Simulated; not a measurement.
**C₅H₁₀O: one molecule under many settings**

Aim: run C₅H₁₀O under a spread of inputs, and see what each costs and gives.

Method: the settings change from run to run; program: unnamed code, Gaussian basis.

## (1) The geometry

The structure was relaxed beforehand with PBE0-D4 in a triple-zeta def2 set.

SMILES `C1CCOCC1`, 16 atoms, charge 0, spin multiplicity 1.

Atoms are counted from 1 here; the program's logs count them from 0.

Bond lengths: C1–C2 1.520 Å, C1–C6 1.531 Å, C1–H7 1.092 Å, C1–H8 1.094 Å, C2–C3 1.531 Å, C2–H9 1.095 Å, C2–H10 1.093 Å, C3–O4 1.414 Å, C3–H11 1.093 Å, C3–H12 1.100 Å, O4–C5 1.409 Å, C5–C6 1.531 Å, C5–H13 1.101 Å, C5–H14 1.091 Å, C6–H15 1.093 Å, C6–H16 1.095 Å. Angles: C2–C1–C6 109.5°, C2–C1–H7 111.1°, C2–C1–H8 109.0°, C6–C1–H7 110.7°, C6–C1–H8 109.6°, H7–C1–H8 106.8°, C1–C2–C3 109.3°, C1–C2–H9 109.3°, C1–C2–H10 111.7°, C3–C2–H9 110.5°, C3–C2–H10 109.6°, H9–C2–H10 106.5°, C2–C3–O4 112.5°, C2–C3–H11 110.5°, C2–C3–H12 110.6°, O4–C3–H11 105.5°, O4–C3–H12 109.8°, H11–C3–H12 107.8° and more.

## (2) PBE/pcseg-2

Options: charge -1, multiplicity 2, atoms shaken by 0.03 Å, finite nuclei, D4 dispersion.

The input, in.yaml:

```yaml
crystal:
  periodic: [false, false, false]
  atoms:
    - {symbol: C, position_ang: [-0.334774, 0.074590, 1.194855]}
    - {symbol: C, position_ang: [1.097666, -0.109289, 0.687783]}
    - {symbol: C, position_ang: [1.033952, -0.906309, -0.556234]}
    - {symbol: O, position_ang: [-0.161733, -1.005465, -1.234904]}
    - {symbol: C, position_ang: [-0.645891, 0.299343, -1.215225]}
    - {symbol: C, position_ang: [-1.246780, 0.723935, 0.065625]}
    - {symbol: H, position_ang: [-0.398936, 0.750875, 2.088424]}
    - {symbol: H, position_ang: [-0.788525, -0.844249, 1.402503]}
    - {symbol: H, position_ang: [1.431536, 0.922275, 0.447341]}
    - {symbol: H, position_ang: [1.735295, -0.492999, 1.497952]}
    - {symbol: H, position_ang: [1.212114, -2.097941, -0.180745]}
    - {symbol: H, position_ang: [1.874557, -0.746670, -1.228729]}
    - {symbol: H, position_ang: [0.079015, 0.963199, -1.681229]}
    - {symbol: H, position_ang: [-1.479066, 0.209845, -1.963091]}
    - {symbol: H, position_ang: [-2.226315, 0.532151, 0.199813]}
    - {symbol: H, position_ang: [-1.164837, 1.831870, 0.145097]}
basis:
  gaussian: {orbitals: pcseg-2, nuclear_model: gaussian}
total_charge: -1
magnetization: {spin_polarized: true, initial_magnetization: 1}
hamiltonian: {xc: {name: PBE}, dispersion: d4}
```

Run with:

```console
$ dft run in.yaml --threads 2 --pin off --events-out ev --progress --plain --max-ram 22528MiB --backend cuda --devices 0, --max-vram 18GiB
```

Standard output:

```text
Functional definition: PBE
  name "PBE"
  cite "Perdew, Burke & Ernzerhof, Phys. Rev. Lett. 77, 3865 (1996) doi:10.1103/PhysRevLett.77.3865"
  parent pbe
  parameter kappa = 0.804
  parameter beta = 0.06672455060314922
  exchange = pbe_x(kappa = kappa, mu = beta*pi^2/3)
  correlation = pbe_c(beta = beta)
1474 factors; their error is unknown
mean field evaluation 1: about -7374.1810 eV, gradient 4.7e1 eV
mean field evaluation 2: about -7344.7693 eV, gradient 8.8e1 eV
mean field evaluation 4: about -7385.4516 eV, gradient 5.5e0 eV
mean field evaluation 8: about -7385.6145 eV, gradient 2.3e-1 eV
mean field evaluation 16: about -7385.5273 eV, gradient 1.7e-3 eV
mean field evaluation 32: about -7384.0833 eV, gradient 2.5e0 eV
mean field -7385.52733257 eV, -271.4131233817 hartree, gradient 1.8e-5 eV, S^2 0.750566; 7 other end points of the search recorded, 0 dependent functions left out
reference -7385.52738923 eV, -271.4131254640 hartree; 25, 24 occupied and 295, 296 virtual orbitals, 1474 factors
Total energy: -7385.93141961 eV, -271.4279733064 hartree
```

Wall time 8.5 s (1 × H100 (card shared with other runs) with 2 threads of AMD EPYC 7R13, shared host); peak host memory 0.92 GiB.

⟨S²⟩ 0.751.

## (3) CAM-B3LYP/cc-pVTZ-DK

The input, in.yaml:

```yaml
crystal:
  periodic: [false, false, false]
  atoms:
    - {symbol: C, position_ang: [-0.368264, 0.093991, 1.205476]}
    - {symbol: C, position_ang: [1.062875, -0.075275, 0.721049]}
    - {symbol: C, position_ang: [1.079486, -1.014924, -0.487217]}
    - {symbol: O, position_ang: [-0.142440, -1.002339, -1.199622]}
    - {symbol: C, position_ang: [-0.693217, 0.292386, -1.269569]}
    - {symbol: C, position_ang: [-1.208218, 0.739929, 0.100711]}
    - {symbol: H, position_ang: [-0.406771, 0.690814, 2.119535]}
    - {symbol: H, position_ang: [-0.779274, -0.889397, 1.452042]}
    - {symbol: H, position_ang: [1.471220, 0.904432, 0.450949]}
    - {symbol: H, position_ang: [1.709470, -0.476276, 1.505442]}
    - {symbol: H, position_ang: [1.218335, -2.050205, -0.165443]}
    - {symbol: H, position_ang: [1.908159, -0.759073, -1.164337]}
    - {symbol: H, position_ang: [0.059730, 0.998627, -1.651248]}
    - {symbol: H, position_ang: [-1.498168, 0.249959, -2.005266]}
    - {symbol: H, position_ang: [-2.259224, 0.465846, 0.220992]}
    - {symbol: H, position_ang: [-1.153709, 1.831515, 0.166507]}
basis:
  gaussian: {orbitals: cc-pVTZ-DK}
hamiltonian: {xc: {name: CAM-B3LYP}}
output: {forces: true}
```

Launched as before.

Standard output:

```text
Functional definition: CAM-B3LYP
  name "CAM-B3LYP"
  cite "Yanai, Tew & Handy, Chem. Phys. Lett. 393, 51 (2004) doi:10.1016/j.cplett.2004.06.011"
  cite "Iikura, Tsuneda, Yanai & Hirao, J. Chem. Phys. 115, 3540 (2001) doi:10.1063/1.1383587"
  cite "Becke, Phys. Rev. A 38, 3098 (1988) doi:10.1103/PhysRevA.38.3098"
  cite "Lee, Yang & Parr, Phys. Rev. B 37, 785 (1988) doi:10.1103/PhysRevB.37.785"
  cite "Vosko, Wilk & Nusair, Can. J. Phys. 58, 1200 (1980) doi:10.1139/p80-159"
  parameter alpha = 0.19
  parameter beta = 0.46
  parameter omega = 0.33/bohr
  parameter ac = 0.81
  # Exact exchange under (alpha + beta erf(omega r))/r, Becke's under what is left of 1/r.
  exchange = (1 - alpha - beta)*b88_x + beta*b88_x_sr(omega) + alpha*exact_x + beta*exact_x_lr(omega)
  correlation = (1 - ac)*vwn5_c + ac*lyp_c
1592 factors; their error is unknown
432 factors; integrals over basis functions are off by at most 8.7e-6 eV
mean field evaluation 1: about -7390.1255 eV, gradient 5.7e1 eV
mean field evaluation 2: about -7390.2062 eV, gradient 5.8e1 eV
mean field evaluation 4: about -7397.3103 eV, gradient 2.8e0 eV
mean field evaluation 8: about -7397.2952 eV, gradient 7.0e-2 eV
mean field evaluation 16: about -7397.2952 eV, gradient 2.5e-5 eV
mean field -7397.29521405 eV, -271.8455850495 hartree, gradient 2.5e-5 eV, S^2 0.000000; 0 other end points of the search recorded, 0 dependent functions left out
the calculation of the forces begins
reference -7397.29535426 eV, -271.8455902023 hartree; 24, 24 occupied and 296, 296 virtual orbitals, 1592 factors
Total energy: -7397.29535426 eV, -271.8455902023 hartree
Relativity: scalar
Atom 0 at    -0.368264     0.093991     1.205476 Å, force    -0.059183    -0.038245     0.175384 eV/Å
Atom 1 at     1.062875    -0.075275     0.721049 Å, force     0.140224     0.057071     0.079047 eV/Å
Atom 2 at     1.079486    -1.014924    -0.487217 Å, force     0.235751    -0.159343    -0.007921 eV/Å
Atom 3 at    -0.142440    -1.002339    -1.199622 Å, force    -0.021977    -0.034921    -0.022906 eV/Å
Atom 4 at    -0.693217     0.292386    -1.269569 Å, force    -0.114737     0.160424    -0.202734 eV/Å
Atom 5 at    -1.208218     0.739929     0.100711 Å, force    -0.132640     0.098960     0.015009 eV/Å
Atom 6 at    -0.406771     0.690814     2.119535 Å, force     0.004581    -0.056900    -0.084590 eV/Å
Atom 7 at    -0.779274    -0.889397     1.452042 Å, force     0.040377     0.102226    -0.021785 eV/Å
Atom 8 at     1.471220     0.904432     0.450949 Å, force    -0.036024    -0.100199     0.030309 eV/Å
Atom 9 at     1.709470    -0.476276     1.505442 Å, force    -0.062246     0.036851    -0.075893 eV/Å
Atom 10 at     1.218335    -2.050205    -0.165443 Å, force    -0.005896     0.107493    -0.035347 eV/Å
Atom 11 at     1.908159    -0.759073    -1.164337 Å, force    -0.087088    -0.027800     0.064638 eV/Å
Atom 12 at     0.059730     0.998627    -1.651248 Å, force    -0.075176    -0.077950     0.035488 eV/Å
Atom 13 at    -1.498168     0.249959    -2.005266 Å, force     0.080541     0.008975     0.076024 eV/Å
Atom 14 at    -2.259224     0.465846     0.220992 Å, force     0.101661     0.026518    -0.016519 eV/Å
Atom 15 at    -1.153709     1.831515     0.166507 Å, force    -0.008168    -0.103160    -0.008204 eV/Å
Dipole moment:     0.091473     0.225253     0.176117 e Å
```

Wall time 3.2 s (1 × H100 (card shared with other runs) with 2 threads of AMD EPYC 7R13, shared host); peak host memory 0.93 GiB.

Largest force 0.285 eV/Å, dipole 1.44 D.

## (4) BLYP/x2c-TZVPPall

Options: charge +1, multiplicity 2, D3(BJ) dispersion, high accuracy, the search for lower states set to full.

Changes to in.yaml since step 3:

```diff
@@ -20,4 +20,8 @@
 basis:
-  gaussian: {orbitals: cc-pVTZ-DK}
-hamiltonian: {xc: {name: CAM-B3LYP}}
+  gaussian: {orbitals: x2c-TZVPPall}
+total_charge: 1
+magnetization: {spin_polarized: true, initial_magnetization: 1}
+hamiltonian: {xc: {name: BLYP}, dispersion: d3bj}
+accuracy: high
+scf: {lower_state_search: full}
 output: {forces: true}
```

The command is unchanged.

Standard output:

```text
Functional definition: BLYP
  name "BLYP"
  cite "Becke, Phys. Rev. A 38, 3098 (1988) doi:10.1103/PhysRevA.38.3098"
  cite "Lee, Yang & Parr, Phys. Rev. B 37, 785 (1988) doi:10.1103/PhysRevB.37.785"
  parameter beta = 0.0042
  parameter a = 0.04918
  parameter b = 0.132
  parameter c = 0.2533
  parameter d = 0.349
  exchange = b88_x(beta = beta)
  correlation = lyp_c(a = a, b = b, c = c, d = d)
5963 factors; integrals over basis functions are off by at most 8.8e-9 eV
mean field evaluation 1: about -7363.5863 eV, gradient 7.3e1 eV
mean field evaluation 2: about -7363.5840 eV, gradient 7.3e1 eV
mean field evaluation 4: about -7385.4414 eV, gradient 2.9e1 eV
mean field evaluation 8: about -7388.9578 eV, gradient 1.7e0 eV
mean field evaluation 16: about -7388.9703 eV, gradient 1.2e-2 eV
mean field evaluation 32: about -7388.9703 eV, gradient 4.4e-8 eV
mean field evaluation 64: about -7388.2067 eV, gradient 2.4e0 eV
mean field evaluation 96: about -7388.9703 eV, gradient 3.0e-6 eV
mean field evaluation 128: about -7388.9703 eV, gradient 3.8e-7 eV
mean field evaluation 160: about -7388.9703 eV, gradient 1.5e-7 eV
mean field -7388.97033906 eV, -271.5396515366 hartree, gradient 4.4e-8 eV, S^2 0.751911; 10 other end points of the search recorded, 0 dependent functions left out
the calculation of the forces begins
reference -7388.97040371 eV, -271.5396539122 hartree; 24, 23 occupied and 302, 303 virtual orbitals, 5963 factors
Total energy: -7389.70565030 eV, -271.5666737261 hartree
Relativity: scalar
Atom 0 at    -0.368264     0.093991     1.205476 Å, force    -0.483517    -0.159813    -0.254630 eV/Å
Atom 1 at     1.062875    -0.075275     0.721049 Å, force     0.613991     0.808489     0.283823 eV/Å
Atom 2 at     1.079486    -1.014924    -0.487217 Å, force    -0.212542    -1.195516     1.070062 eV/Å
Atom 3 at    -0.142440    -1.002339    -1.199622 Å, force     0.407305     0.215568    -0.401084 eV/Å
Atom 4 at    -0.693217     0.292386    -1.269569 Å, force    -0.668426    -0.048632    -1.758253 eV/Å
Atom 5 at    -1.208218     0.739929     0.100711 Å, force    -0.554180     0.540944     1.775948 eV/Å
Atom 6 at    -0.406771     0.690814     2.119535 Å, force     0.182727     0.293992     0.048768 eV/Å
Atom 7 at    -0.779274    -0.889397     1.452042 Å, force    -0.036861    -0.194780    -0.040425 eV/Å
Atom 8 at     1.471220     0.904432     0.450949 Å, force     0.075722     0.183160     0.161519 eV/Å
Atom 9 at     1.709470    -0.476276     1.505442 Å, force     0.284821    -0.209991    -0.141267 eV/Å
Atom 10 at     1.218335    -2.050205    -0.165443 Å, force     0.060878    -0.245760    -0.295255 eV/Å
Atom 11 at     1.908159    -0.759073    -1.164337 Å, force     0.173895     0.159258    -0.297421 eV/Å
Atom 12 at     0.059730     0.998627    -1.651248 Å, force     0.295287     0.046215     0.322915 eV/Å
Atom 13 at    -1.498168     0.249959    -2.005266 Å, force    -0.125139    -0.124012     0.030730 eV/Å
Atom 14 at    -2.259224     0.465846     0.220992 Å, force    -0.105254    -0.121737    -0.261692 eV/Å
Atom 15 at    -1.153709     1.831515     0.166507 Å, force     0.091292     0.052617    -0.243738 eV/Å
Dipole moment:     0.202349     0.139703    -0.071108 e Å
```

Run time: 24 s. Hardware: 1 × H100 (card shared with other runs) with 2 threads of AMD EPYC 7R13, shared host; peak host memory 1.5 GiB.

Largest force 1.937 eV/Å, ⟨S²⟩ 0.752.

## (5) SPW92/6-31++G**

Options: atoms shaken by 0.03 Å, density fitting with cc-pVTZ-jkfit.

The input, in.yaml:

```yaml
crystal:
  periodic: [false, false, false]
  atoms:
    - {symbol: C, position_ang: [-0.379859, 0.101720, 1.229247]}
    - {symbol: C, position_ang: [1.091162, -0.056452, 0.718073]}
    - {symbol: C, position_ang: [1.060403, -1.014313, -0.510556]}
    - {symbol: O, position_ang: [-0.134369, -1.029280, -1.217164]}
    - {symbol: C, position_ang: [-0.686942, 0.273457, -1.289217]}
    - {symbol: C, position_ang: [-1.191081, 0.668960, 0.123839]}
    - {symbol: H, position_ang: [-0.413218, 0.702837, 2.158707]}
    - {symbol: H, position_ang: [-0.820881, -0.861753, 1.470575]}
    - {symbol: H, position_ang: [1.402771, 0.909326, 0.429063]}
    - {symbol: H, position_ang: [1.649955, -0.508346, 1.482451]}
    - {symbol: H, position_ang: [1.217750, -2.047362, -0.156678]}
    - {symbol: H, position_ang: [1.914340, -0.705756, -1.166817]}
    - {symbol: H, position_ang: [0.061363, 1.056254, -1.695512]}
    - {symbol: H, position_ang: [-1.436122, 0.260310, -2.061658]}
    - {symbol: H, position_ang: [-2.287065, 0.485376, 0.203948]}
    - {symbol: H, position_ang: [-1.107938, 1.786507, 0.139731]}
basis:
  gaussian: {orbitals: "6-31++G**", fitting: {mean_field: cc-pVTZ-jkfit}}
hamiltonian: {xc: {name: SPW92}}
output: {forces: true}
```

Run with:

```console
$ dft run in.yaml --threads 2 --pin off --events-out ev --progress --plain --max-ram 22528MiB --backend cpu
```

Standard output:

```text
Functional definition: SPW92
  name "SPW92"
  cite "Dirac, Proc. Camb. Phil. Soc. 26, 376 (1930) doi:10.1017/S0305004100016108"
  cite "Slater, Phys. Rev. 81, 385 (1951) doi:10.1103/PhysRev.81.385"
  cite "Perdew & Wang, Phys. Rev. B 45, 13244 (1992) doi:10.1103/PhysRevB.45.13244"
  exchange = slater_x
  correlation = pw_c
774 factors; integrals over basis functions are off by at most 1.1e-1 eV
mean field evaluation 1: about -7307.7607 eV, gradient 9.4e1 eV
mean field evaluation 2: about -7203.4259 eV, gradient 2.2e2 eV
mean field evaluation 4: about -7328.4239 eV, gradient 3.0e1 eV
mean field evaluation 8: about -7329.9749 eV, gradient 5.4e-2 eV
mean field evaluation 16: about -7329.9838 eV, gradient 3.5e-5 eV
mean field -7329.98380188 eV, -269.3719362776 hartree, gradient 3.5e-5 eV, S^2 0.000000; 0 other end points of the search recorded, 0 dependent functions left out
the calculation of the forces begins
reference -7329.98389449 eV, -269.3719396811 hartree; 24, 24 occupied and 150, 150 virtual orbitals, 774 factors
Total energy: -7329.98389449 eV, -269.3719396811 hartree
Atom 0 at    -0.379859     0.101720     1.229247 Å, force     1.224218    -0.336578    -0.116222 eV/Å
Atom 1 at     1.091162    -0.056452     0.718073 Å, force    -3.496274    -1.432981    -0.989755 eV/Å
Atom 2 at     1.060403    -1.014313    -0.510556 Å, force     0.961148     0.481274     0.829376 eV/Å
Atom 3 at    -0.134369    -1.029280    -1.217164 Å, force    -0.469820     0.521830    -0.446158 eV/Å
Atom 4 at    -0.686942     0.273457    -1.289217 Å, force     1.197751     0.290120     0.898947 eV/Å
Atom 5 at    -1.191081     0.668960     0.123839 Å, force    -0.853030     1.960068    -1.585145 eV/Å
Atom 6 at    -0.413218     0.702837     2.158707 Å, force    -0.060496     0.066945    -0.149787 eV/Å
Atom 7 at    -0.820881    -0.861753     1.470575 Å, force     0.105789    -0.802061     0.310330 eV/Å
Atom 8 at     1.402771     0.909326     0.429063 Å, force     0.954721     1.575609    -0.274662 eV/Å
Atom 9 at     1.649955    -0.508346     1.482451 Å, force     1.484939    -0.483384     1.357000 eV/Å
Atom 10 at     1.217750    -2.047362    -0.156678 Å, force     0.113336    -0.123723    -0.099515 eV/Å
Atom 11 at     1.914340    -0.705756    -1.166817 Å, force    -0.085249    -0.254424    -0.122421 eV/Å
Atom 12 at     0.061363     1.056254    -1.695512 Å, force    -0.258696    -0.879600     0.560967 eV/Å
Atom 13 at    -1.436122     0.260310    -2.061658 Å, force    -0.999174    -0.166404    -0.394683 eV/Å
Atom 14 at    -2.287065     0.485376     0.203948 Å, force     0.283267    -0.248862     0.126921 eV/Å
Atom 15 at    -1.107938     1.786507     0.139731 Å, force    -0.102430    -0.167829     0.094806 eV/Å
Dipole moment:     0.061850     0.240081     0.188878 e Å
```

Wall time 2.2 s (2 threads of AMD EPYC 7R13, shared host).

Largest force 3.906 eV/Å, dipole 1.50 D.

## (6) PBE-QIDH/def2-TZVPP

This run has charge +1, multiplicity 2, relativity set to none, high accuracy.

The input, in.yaml:

```yaml
crystal:
  periodic: [false, false, false]
  atoms:
    - {symbol: C, position_ang: [-0.368264, 0.093991, 1.205476]}
    - {symbol: C, position_ang: [1.062875, -0.075275, 0.721049]}
    - {symbol: C, position_ang: [1.079486, -1.014924, -0.487217]}
    - {symbol: O, position_ang: [-0.142440, -1.002339, -1.199622]}
    - {symbol: C, position_ang: [-0.693217, 0.292386, -1.269569]}
    - {symbol: C, position_ang: [-1.208218, 0.739929, 0.100711]}
    - {symbol: H, position_ang: [-0.406771, 0.690814, 2.119535]}
    - {symbol: H, position_ang: [-0.779274, -0.889397, 1.452042]}
    - {symbol: H, position_ang: [1.471220, 0.904432, 0.450949]}
    - {symbol: H, position_ang: [1.709470, -0.476276, 1.505442]}
    - {symbol: H, position_ang: [1.218335, -2.050205, -0.165443]}
    - {symbol: H, position_ang: [1.908159, -0.759073, -1.164337]}
    - {symbol: H, position_ang: [0.059730, 0.998627, -1.651248]}
    - {symbol: H, position_ang: [-1.498168, 0.249959, -2.005266]}
    - {symbol: H, position_ang: [-2.259224, 0.465846, 0.220992]}
    - {symbol: H, position_ang: [-1.153709, 1.831515, 0.166507]}
basis:
  gaussian: {orbitals: def2-TZVPP}
total_charge: 1
magnetization: {spin_polarized: true, initial_magnetization: 1}
hamiltonian: {xc: {name: PBE-QIDH}, pseudopotentials: {relativity: none}}
accuracy: high
```

Run with:

```console
$ dft run in.yaml --threads 2 --pin off --events-out ev --progress --plain --max-ram 22528MiB --backend cuda --devices 0, --max-vram 18GiB
```

Standard output:

```text
Functional definition: PBE-QIDH
  name "PBE-QIDH"
  cite "Brémond, Sancho-García, Pérez-Jiménez & Adamo, J. Chem. Phys. 141, 031101 (2014) doi:10.1063/1.4890314"
  cite "Perdew, Burke & Ernzerhof, Phys. Rev. Lett. 77, 3865 (1996) doi:10.1103/PhysRevLett.77.3865"
  parameter a = 3^(-1/3)
  parameter c = 1/3
  exchange = (1 - a)*pbe_x + a*exact_x
  correlation = (1 - c)*pbe_c + c*(mp2_os + mp2_ss)
5973 factors; integrals over basis functions are off by at most 1.2e-8 eV
mean field evaluation 1: about -7358.7493 eV, gradient 4.1e1 eV
mean field evaluation 2: about -7358.9645 eV, gradient 4.1e1 eV
mean field evaluation 4: about -7367.3533 eV, gradient 4.1e0 eV
mean field evaluation 8: about -7367.9014 eV, gradient 6.6e-1 eV
mean field evaluation 16: about -7367.9195 eV, gradient 8.0e-2 eV
mean field evaluation 32: about -7367.9199 eV, gradient 1.4e-5 eV
mean field -7367.91985625 eV, -270.7660605618 hartree, gradient 9.2e-8 eV, S^2 0.761288; 0 other end points of the search recorded, 0 dependent functions left out
6 core orbitals not correlated: weight in the atoms' cores, before any rotation towards them, 1.000 or more for the frozen orbitals, at most 0.000 for the correlated occupied ones
reference -7367.91985761 eV, -270.7660606116 hartree; 18, 17 occupied and 302, 303 virtual orbitals, 5973 factors
second order -32.08209510 eV of doubles, -0.00000000 eV of singles
Total energy: -7378.61388931 eV, -271.1590590279 hartree
```

It took 12 s on 1 × H100 (card shared with other runs) with 2 threads of AMD EPYC 7R13, shared host; peak host memory 3.6 GiB.

⟨S²⟩ 0.761.

(Continued in part 2 of 2.)
